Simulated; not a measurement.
# PH+ (doublet): correlated methods under varied settings at distance P1–H2 = 2.705 Å, part 2 of 2

Gaussian basis; the settings change from run to run. Earlier steps stand in the parts before.

### Step 4. CCSD on ROHF/STO-3G

Input file in.yaml:

```yaml
crystal:
  periodic: [false, false, false]
  atoms:
    - {symbol: P, position_ang: [0.000000, 0.000000, 0.000000]}
    - {symbol: H, position_ang: [0.000000, 0.000000, 2.705000]}
basis:
  gaussian: {orbitals: STO-3G}
total_charge: 1
magnetization: {spin_polarized: false, initial_magnetization: 1}
correlation: {method: ccsd, electrons: all, diis_vectors: 2}
scf: {lower_state_search: light}
output: {forces: true}
```

The run is started by

```
$ dft run in.yaml --threads 1 --pin off --events-out ev --progress --plain --max-ram 2393MiB
```

What it wrote:

```text
Functional definition: HF
  name "HF"
  cite "Fock, Z. Phys. 61, 126 (1930) doi:10.1007/BF01340294"
  parent pbe
  exchange = exact_x
  correlation = 0
101 factors; integrals over basis functions are off by at most 1.8e-5 eV
mean field evaluation 1: about -9168.9328 eV, gradient 2.7e0 eV
mean field evaluation 2: about -9168.9293 eV, gradient 2.7e0 eV
mean field evaluation 4: about -9168.9786 eV, gradient 2.9e-1 eV
mean field evaluation 8: about -9168.9793 eV, gradient 3.7e-7 eV
mean field evaluation 16: about -9168.9793 eV, gradient 4.3e-6 eV
mean field evaluation 32: about -9164.4174 eV, gradient 9.0e-5 eV
mean field evaluation 64: about -9170.3151 eV, gradient 4.2e-1 eV
mean field evaluation 96: about -9168.9792 eV, gradient 1.1e-1 eV
mean field evaluation 128: about -9164.4537 eV, gradient 5.7e-4 eV
mean field evaluation 160: about -9165.0070 eV, gradient 6.8e0 eV
mean field evaluation 192: about -9170.3396 eV, gradient 6.3e-3 eV
mean field -9170.33955949 eV, -337.0037629319 hartree, gradient 4.9e-7 eV, S^2 0.750000; 12 other end points of the search recorded, 0 dependent functions left out
mean field evaluation 224: about -9168.9718 eV, gradient 1.3e-1 eV
mean field evaluation 256: about -9168.9719 eV, gradient 9.8e-7 eV
mean field evaluation 288: about -9172.7729 eV, gradient 6.1e-2 eV
mean field evaluation 320: about -9171.7992 eV, gradient 5.3e0 eV
mean field evaluation 352: about -9172.6953 eV, gradient 2.9e-1 eV
mean field evaluation 384: about -9168.9793 eV, gradient 3.7e-5 eV
determinant -9170.33955949 eV, -337.0037629319 hartree, with singles and doubles -9171.43307658 eV, -337.0439489436 hartree
determinant -9170.15691597 eV, -336.9970509062 hartree, with singles and doubles -9171.32459359 eV, -337.0399622673 hartree
determinant -9168.97933586 eV, -336.9537756354 hartree, with singles and doubles -9172.60717561 eV, -337.0870962873 hartree
determinant -9168.97933586 eV, -336.9537756354 hartree, with singles and doubles -9172.60717539 eV, -337.0870962791 hartree
determinant -9164.41736599 eV, -336.7861263349 hartree, with singles and doubles -9169.89722429 eV, -336.9875074129 hartree
determinant -9168.97933586 eV, -336.9537756354 hartree, with singles and doubles -9173.31988566 eV, -337.1132878984 hartree
determinant -9168.97933586 eV, -336.9537756354 hartree, with singles and doubles -9173.31988819 eV, -337.1132879916 hartree
unrestricted determinant -9172.78926405 eV, -337.0937879140 hartree, S^2 1.7064
reference -9168.97933586 eV, -336.9537756354 hartree; 8, 7 occupied and 2, 3 virtual orbitals, 101 factors
second order -2.22425260 eV of doubles, -0.01024853 eV of singles
cycle   1  -1.97148567 eV  change   -8.2e-1 eV  update   1.4e-1
cycle   2  -2.58339463 eV  change   -6.1e-1 eV  update   1.2e-1
cycle   3  -3.04075252 eV  change   -4.6e-1 eV  update   9.3e-2
cycle   4  -3.37984705 eV  change   -3.4e-1 eV  update   7.2e-2
cycle   5  -3.62783975 eV  change   -2.5e-1 eV  update   5.5e-2
cycle   6  -4.23687368 eV  change   -6.1e-1 eV  update   4.2e-2
cycle   7  -3.95310701 eV  change    2.8e-1 eV  update   2.1e-2
cycle   8  -4.42052249 eV  change   -4.7e-1 eV  update   2.6e-2
cycle   9  -4.30833252 eV  change    1.1e-1 eV  update   1.1e-2
cycle  10  -4.32595297 eV  change   -1.8e-2 eV  update   6.1e-3
cycle  11  -4.32897396 eV  change   -3.0e-3 eV  update   4.5e-3
cycle  12  -4.32114633 eV  change    7.8e-3 eV  update   2.9e-3
cycle  13  -4.32118729 eV  change   -4.1e-5 eV  update   2.4e-3
cycle  14  -4.32406500 eV  change   -2.9e-3 eV  update   2.3e-3
cycle  15  -4.32800569 eV  change   -3.9e-3 eV  update   2.2e-3
cycle  16  -4.33757130 eV  change   -9.6e-3 eV  update   2.0e-3
cycle  17  -4.33486965 eV  change    2.7e-3 eV  update   1.7e-3
cycle  18  -4.34794681 eV  change   -1.3e-2 eV  update   1.6e-3
cycle  19  -4.33988412 eV  change    8.1e-3 eV  update   1.2e-3
cycle  20  -4.34203133 eV  change   -2.1e-3 eV  update   9.4e-4
cycle  21  -4.34294759 eV  change   -9.2e-4 eV  update   8.5e-4
cycle  22  -4.33913124 eV  change    3.8e-3 eV  update   7.5e-4
cycle  23  -4.33953564 eV  change   -4.0e-4 eV  update   5.7e-4
cycle  24  -4.33996841 eV  change   -4.3e-4 eV  update   4.6e-4
cycle  25  -4.34052214 eV  change   -5.5e-4 eV  update   2.0e-4
cycle  26  -4.34088609 eV  change   -3.6e-4 eV  update   9.8e-5
cycle  27  -4.34110205 eV  change   -2.2e-4 eV  update   7.8e-5
cycle  28  -4.34113111 eV  change   -2.9e-5 eV  update   7.2e-5
cycle  29  -4.34082964 eV  change    3.0e-4 eV  update   6.9e-5
cycle  30  -4.34057000 eV  change    2.6e-4 eV  update   3.9e-5
cycle  31  -4.34053871 eV  change    3.1e-5 eV  update   1.9e-5
cycle  32  -4.34057175 eV  change   -3.3e-5 eV  update   1.2e-5
cycle  33  -4.34059618 eV  change   -2.4e-5 eV  update   7.4e-6
cycle  34  -4.34059271 eV  change    3.5e-6 eV  update   4.8e-6
cycle  35  -4.34058346 eV  change    9.2e-6 eV  update   3.5e-6
cycle  36  -4.34057444 eV  change    9.0e-6 eV  update   2.8e-6
cycle  37  -4.34057150 eV  change    2.9e-6 eV  update   2.4e-6
cycle  38  -4.34056871 eV  change    2.8e-6 eV  update   2.2e-6
cycle  39  -4.34056806 eV  change    6.5e-7 eV  update   1.7e-6
cycle  40  -4.34056558 eV  change    2.5e-6 eV  update   1.3e-6
cycle  41  -4.34056103 eV  change    4.6e-6 eV  update   8.9e-7
cycle  42  -4.34055843 eV  change    2.6e-6 eV  update   5.6e-7
cycle  43  -4.34055681 eV  change    1.6e-6 eV  update   4.2e-7
cycle  44  -4.34055673 eV  change    7.9e-8 eV  update   3.4e-7
cycle  45  -4.34055703 eV  change   -3.0e-7 eV  update   3.3e-7
WARN: these amplitudes may be one of several solutions (largest doubles amplitude 0.63, level shift 8.67 eV)
the calculation of the forces begins
Total energy: -9173.31989289 eV, -337.1132881640 hartree
Atom 0 at     0.000000     0.000000     0.000000 Å, force    -0.000000    -0.000000     0.691060 eV/Å
Atom 1 at     0.000000     0.000000     2.705000 Å, force     0.000000    -0.000000    -0.691060 eV/Å
Dipole moment:    -0.000000     0.000000    -0.113944 e Å
```

Wall time 0.69 s (1 thread of Arm Neoverse V1, shared host).

From the report: correlation -4.3406 eV; T1 0.072; largest double amplitude 0.63. The report flags that the cluster equations may have other roots.

### Step 5. CASSCF(3,8)/6-31++G**

Input file in.yaml:

```yaml
crystal:
  periodic: [false, false, false]
  atoms:
    - {symbol: P, position_ang: [0.000000, 0.000000, 0.000000]}
    - {symbol: H, position_ang: [0.000000, 0.000000, 2.705000]}
basis:
  gaussian: {orbitals: "6-31++G**"}
total_charge: 1
magnetization: {spin_polarized: false, initial_magnetization: 1}
correlation: {active_space: {window: {electrons: 3, orbitals: 8}, states: [{multiplicity: 2, weights: [1, 1]}]}}
```

Launched as before.

What it wrote:

```text
Functional definition: HF
  name "HF"
  cite "Fock, Z. Phys. 61, 126 (1930) doi:10.1007/BF01340294"
  parent pbe
  exchange = exact_x
  correlation = 0
412 factors; integrals over basis functions are off by at most 2.1e-7 eV
mean field evaluation 1: about -9271.9479 eV, gradient 5.7e0 eV
mean field evaluation 2: about -9271.9478 eV, gradient 5.7e0 eV
mean field evaluation 4: about -9272.2184 eV, gradient 5.8e-1 eV
mean field evaluation 8: about -9272.2212 eV, gradient 1.4e-4 eV
mean field evaluation 16: about -9271.8828 eV, gradient 8.6e-3 eV
mean field evaluation 32: about -9265.4499 eV, gradient 1.1e1 eV
mean field evaluation 64: about -9272.2279 eV, gradient 1.2e-1 eV
mean field evaluation 96: about -9272.2212 eV, gradient 1.2e-6 eV
mean field -9272.23046813 eV, -340.7481847603 hartree, gradient 5.4e-6 eV, S^2 0.750000; 9 other end points of the search recorded, 0 dependent functions left out
reference -9272.23046813 eV, -340.7481847603 hartree; 8, 7 occupied and 21, 22 virtual orbitals, 412 factors
state -9274.61975834 eV, -340.8359895560 hartree
state -9274.61975834 eV, -340.8359895560 hartree
Total energy: -9274.61975834 eV, -340.8359895560 hartree
```

Wall time 2.2 s (1 thread of Arm Neoverse V1, shared host).

From the report: 224 determinants; active occupations (of the averaged states) 1.50, 0.50, 0.50, 0.50, 0.00, 0.00, 0.00, 0.00.

### Step 6. NEVPT2(5,7)/def2-SVP

Input file in.yaml:

```yaml
crystal:
  periodic: [false, false, false]
  atoms:
    - {symbol: P, position_ang: [0.000000, 0.000000, 0.000000]}
    - {symbol: H, position_ang: [0.000000, 0.000000, 2.705000]}
basis:
  gaussian: {orbitals: def2-SVP}
total_charge: 1
magnetization: {spin_polarized: false, initial_magnetization: 1}
correlation: {method: sc_nevpt2, electrons: outside_noble_gas, active_space: {window: {electrons: 5, orbitals: 7}, states: [{multiplicity: 2, weights: [0.5, 1]}], root: 0}}
accuracy: high
scf: {lower_state_search: off}
output: {forces: true}
```

The command is unchanged.

What it wrote:

```text
Functional definition: HF
  name "HF"
  cite "Fock, Z. Phys. 61, 126 (1930) doi:10.1007/BF01340294"
  parent pbe
  exchange = exact_x
  correlation = 0
these checks for a lower state are left out or cut short: stability, starts, cluster_reference, orbital_swaps, neighbouring_geometries, increment
337 factors; integrals over basis functions are off by at most 3.6e-9 eV
mean field evaluation 1: about -9269.5612 eV, gradient 5.1e0 eV
mean field evaluation 2: about -9269.5614 eV, gradient 5.1e0 eV
mean field evaluation 4: about -9269.7602 eV, gradient 5.6e-1 eV
mean field evaluation 8: about -9269.7627 eV, gradient 2.4e-4 eV
mean field -9269.76268648 eV, -340.6574954572 hartree, gradient 3.0e-8 eV, S^2 0.750000; 0 other end points of the search recorded, 0 dependent functions left out
reference -9269.76268648 eV, -340.6574954572 hartree; 8, 7 occupied and 15, 16 virtual orbitals, 337 factors
state -9272.94678253 eV, -340.7745088289 hartree
state -9272.90732950 eV, -340.7730589567 hartree
state -9272.94678253 eV, -340.7745088289 hartree; corrected -9273.76915896 eV, -340.8047306053 hartree
state -9272.90732950 eV, -340.7730589567 hartree; corrected -9273.76505886 eV, -340.8045799293 hartree
the calculation of the forces begins
Total energy: -9273.76915896 eV, -340.8047306053 hartree
Atom 0 at     0.000000     0.000000     0.000000 Å, force    -0.000000    -0.000000     0.923456 eV/Å
Atom 1 at     0.000000     0.000000     2.705000 Å, force     0.000000     0.000000    -0.923456 eV/Å
Dipole moment:    -0.000000    -0.000000     0.003886 e Å
Checks for a lower state left out: stability, starts, cluster_reference, orbital_swaps, neighbouring_geometries, increment
```

Run time: 8.5 s. Hardware: 1 thread of Arm Neoverse V1, shared host.

From the report: 363 determinants; active occupations (of the averaged states) 1.95, 1.50, 0.68, 0.50, 0.36, 0.01, 0.01.

### Step 7. NEVPT4(SD)(5,7)/def2-SVPD

Input file in.yaml:

```yaml
crystal:
  periodic: [false, false, false]
  atoms:
    - {symbol: P, position_ang: [0.000000, 0.000000, 0.000000]}
    - {symbol: H, position_ang: [0.000000, 0.000000, 2.705000]}
basis:
  gaussian: {orbitals: def2-SVPD}
total_charge: 1
magnetization: {spin_polarized: false, initial_magnetization: 1}
correlation: {method: fic_nevpt4_sd, electrons: outside_noble_gas, active_space: {window: {electrons: 5, orbitals: 7}, states: [{multiplicity: 2, weights: [1, 0.5, 0.5]}, {multiplicity: 4, weights: [1]}]}}
```

Launched as before.

What it wrote:

```text
Functional definition: HF
  name "HF"
  cite "Fock, Z. Phys. 61, 126 (1930) doi:10.1007/BF01340294"
  parent pbe
  exchange = exact_x
  correlation = 0
457 factors; integrals over basis functions are off by at most 2.0e-7 eV
mean field evaluation 1: about -9269.6463 eV, gradient 5.2e0 eV
mean field evaluation 2: about -9269.6464 eV, gradient 5.2e0 eV
mean field evaluation 4: about -9269.8592 eV, gradient 6.3e-1 eV
mean field evaluation 8: about -9269.8626 eV, gradient 6.6e-5 eV
mean field evaluation 16: about -9269.4336 eV, gradient 2.5e-3 eV
mean field evaluation 32: about -9262.5052 eV, gradient 1.4e1 eV
mean field evaluation 64: about -9269.8226 eV, gradient 1.2e-3 eV
mean field evaluation 96: about -9264.8759 eV, gradient 3.9e0 eV
mean field evaluation 128: about -9269.8626 eV, gradient 2.2e-6 eV
mean field -9269.86258505 eV, -340.6611666619 hartree, gradient 2.2e-6 eV, S^2 0.750000; 11 other end points of the search recorded, 0 dependent functions left out
reference -9269.86258505 eV, -340.6611666619 hartree; 8, 7 occupied and 24, 25 virtual orbitals, 457 factors
state -9273.00683703 eV, -340.7767157909 hartree
state -9272.90334197 eV, -340.7729124177 hartree
state -9272.79437549 eV, -340.7689079734 hartree
state -9273.00683703 eV, -340.7767157909 hartree; corrected -9274.16389284 eV, -340.8192368079 hartree
state -9272.90334197 eV, -340.7729124177 hartree; corrected -9274.24116268 eV, -340.8220764222 hartree
state -9272.79437549 eV, -340.7689079734 hartree; corrected -9274.02381876 eV, -340.8140891803 hartree
state -9273.01551779 eV, -340.7770348031 hartree
state -9273.01551779 eV, -340.7770348031 hartree; corrected -9274.11510454 eV, -340.8174438708 hartree
Total energy: -9274.13716270 eV, -340.8182544933 hartree
```

Wall time 11 s (1 thread of Arm Neoverse V1, shared host).

From the report: 735 determinants; active occupations (of the averaged states) 1.95, 1.16, 0.84, 0.72, 0.30, 0.01, 0.01.

### Step 8. The runs in one table

 † marks a result that the program doubts.

```csv
level,correlated,functions,energy (eV),time
"CASSCF(11,6)/STO-3G",,10,-9170.3396,0.21 s
CCSD(T) on UHF/def2-TZVP †,outside noble gas,43,-9277.4721,4.7 s
CCSD on ROHF/STO-3G †,all,10,-9173.3199,0.69 s
"CASSCF(3,8)/6-31++G** (mean of several states)",,29,-9274.6198,2.2 s
"NEVPT2(5,7)/def2-SVP (lowest root of an average)",outside noble gas,23,-9273.7692,8.5 s
"NEVPT4(SD)(5,7)/def2-SVPD (mean of several states)",outside noble gas,32,-9274.1372,11 s
```

### Step 9. Results

The summary covers parts 1 to 2.

```
quantity                                                     value
    runs                                                         6
quickest                               CASSCF(11,6)/STO-3G, 0.21 s
 slowest  NEVPT4(SD)(5,7)/def2-SVPD (mean of several states), 11 s
```

**Reading.** Total energies in different bases, with other cores or another treatment of relativity can't be set against each other. NEVPT4(SD)(5,7)/def2-SVPD (mean of several states) took 53 times as long as CASSCF(11,6)/STO-3G; the jobs differ in more than the method.
